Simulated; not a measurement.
## Property card for WC

WC:
```
CELL_PARAMETERS angstrom
      2.89844     0.00000     0.00000
     -1.44922     2.51012     0.00000
      0.00000     0.00000     2.82722
ATOMIC_POSITIONS crystal
  W  0.00000 0.00000 0.00000
  C  0.66667 0.33333 0.50000
```

Space group P-6m2 (No. 187); conventional cell a = b = 2.8984 Å, c = 2.8272 Å, α = β = 90.00°, γ = 120.00°.

Method: DFT-PBEsol with PAW potentials. Structure relaxed to zero pressure with the same functional. Other levels are named where they apply.

### Cell and energy

Volume per atom: 10.28 Å³
Density: 15.81 g/cm³
Formation energy from the elements (no fitted shifts): -23 kJ/mol of atoms

### Electronic structure

- Electronic character = metallic (no gap)
- Density of states at the Fermi level = 0.15 states/eV per atom (mean over ±0.08 eV)
- Gap with spin–orbit coupling = none (metallic)

### Mechanics

* **Bulk modulus (Birch–Murnaghan fit)**: 405 GPa
* **Pressure derivative B′**: 4.3
* **Elastic constants (relaxed ions, GPa)**: C11 = 737, C12 = 244, C13 = 186, C33 = 988, C44 = 321
* **Mechanical stability**: stable (all eigenvalues of C positive)
* **Hill bulk and shear moduli**: 409 and 297 GPa
* **Young's modulus**: 717 GPa
* **Poisson's ratio**: 0.21
* **Debye temperature from the elastic constants**: 655 K

Measured values beside these (the calculation is for a static lattice, so differences also hold thermal and zero-point effects unless the basis says static lattice):

```tsv
quantity	measured	PBEsol	basis and source
ΔH_f (eV/atom)	-0.21	-0.24	room temperature; 298 K; as given in Amanda Wang, Ryan Kingsbury, Matthew McDermott et al., Scientific Reports (2021), doi:10.1038/s41598-021-94550-5
```

The cell was relaxed with PBEsol under the symmetry of its start. No spin polarisation was allowed. As this level gives no gap, shear constants depend on the k-mesh and smearing (Fermi–Dirac, 0.1 eV here). The references are the lowest solids computed at this level, not always the standard phases. Spin–orbit coupling is left out wherever it is not named.

Potentials: the later of the program's two PAW sets.
